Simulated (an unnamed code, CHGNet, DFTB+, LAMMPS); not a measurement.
# Lattice constant a of bcc Nb: levels of theory against measurement

Reference value: 3.294 Å (measured, static lattice: zero-point anharmonic expansion removed; as tabulated in Mejia-Rodriguez and Trickey (2018), arXiv:1807.09216).

```
level (code)                   value (Å)
-----------------------------  ---------
MEAM library.meam-Nb (LAMMPS)      3.301
GFN1-xTB (DFTB+)                   3.368
CHGNet 0.3.0 (CHGNet)                ___
LDA (unnamed code)                         ___
PBE (unnamed code)                       3.310
PBEsol (unnamed code)                    3.271
PBE-D3(BJ) (unnamed code)                3.267
PBE-D4 (unnamed code)                    3.293
rVV10 (unnamed code)                       ___
r²SCAN (unnamed code)                      ___
r²SCAN+rVV10 (unnamed code)              3.295
PBE0 (unnamed code)                      3.301
```

### Question
Some entries are withheld; supply them.

### Answer

- CHGNet 0.3.0 (CHGNet), value (Å): 3.330
- LDA (unnamed code), value (Å): 3.247
- rVV10 (unnamed code), value (Å): 3.335
- r²SCAN (unnamed code), value (Å): 3.303

Errors against the reference: MEAM library.meam-Nb +0.21 %, GFN1-xTB +2.25 %, CHGNet 0.3.0 +1.09 %, LDA -1.43 %, PBE +0.49 %, PBEsol -0.70 %, PBE-D3(BJ) -0.82 %, PBE-D4 -0.03 %, rVV10 +1.24 %, r²SCAN +0.27 %, r²SCAN+rVV10 +0.03 %, PBE0 +0.21 %.

Leaving aside MEAM library.meam-Nb, which can be fitted to such values or carry a doubt: Nearest, and too close to rank with a margin of 0.10 % (twice that across the reference) picked here for doubts on the reference and the settings: PBE-D4 (-0.03 %), r²SCAN+rVV10 (+0.03 %). Farthest off: GFN1-xTB (+2.25 %). Within 2 %: CHGNet 0.3.0, LDA, PBE, PBEsol, PBE-D3(BJ), PBE-D4, rVV10, r²SCAN, r²SCAN+rVV10, PBE0. Of the first-principles levels, DFT without exact exchange (LDA, PBE, PBEsol, PBE-D3(BJ), PBE-D4, rVV10, r²SCAN, r²SCAN+rVV10) would do here.

GFN1-xTB: the method was fitted mainly to molecules. Cutoffs and k meshes differ between the levels. The unnamed code's density-functional and Hartree–Fock values are scalar-relativistic unless marked +SOC, with PAW data made under PBE.

Empirical potentials (MEAM library.meam-Nb) are fitted to chosen data, which need not cover the solid at hand: agreement can be built in, and what lay outside the fit can be far off. Machine-learned potentials (CHGNet 0.3.0) are trained on DFT data, which may include these solids.

Differences are worked out from the printed values.
